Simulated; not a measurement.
**Question.** Bi$_{2}$Se$_{3}$ in space group R-3m (No. 166; Bi on 6c, Se on 3a, Se on 6c) is relaxed with DFT-r²SCAN+D4 with PAW potentials. What lattice parameters of the conventional cell result?

**Answer.** a = 4.149 Å, c = 29.479 Å.

**Question.** Give the free coordinates with the occupied sites.

**Answer.** In one choice of origin and axes:

| atom | site | symmetry | x | y | z |
|---|---|---|---|---|---|
| Bi | 6c | 3m | 0.0000 | 0.0000 | 0.3990 |
| Se | 3a | -3m | 0.0000 | 0.0000 | 0.0000 |
| Se | 6c | 3m | 0.0000 | 0.0000 | 0.2151 |

**Question.** Is it a metal or does it have a gap at this level?

**Answer.** A gap of 0.68 eV, direct.

Measured, for comparison: gap (eV) 0.30 [temperature not stated; as given in Sudong Park, Byungki Ryu, Journal of the Korean Physical Society (2016), arXiv:1610.06451] against 0.68 (no spin–orbit coupling); a (Å) 4.143 [temperature not stated; as given in Xin Luo, Michael B. Sullivan, Su Ying Quek, Physical Review B (2012), arXiv:1308.1523] against 4.149; c (Å) 28.636 [temperature not stated; as given in Xin Luo, Michael B. Sullivan, Su Ying Quek, Physical Review B (2012), arXiv:1308.1523] against 29.479. The calculation is for a static lattice.

The r²SCAN+D4 relaxation kept the symmetry of its start. Spin–orbit coupling is left out wherever it is not named.

Potentials: the later of the program's two PAW sets.
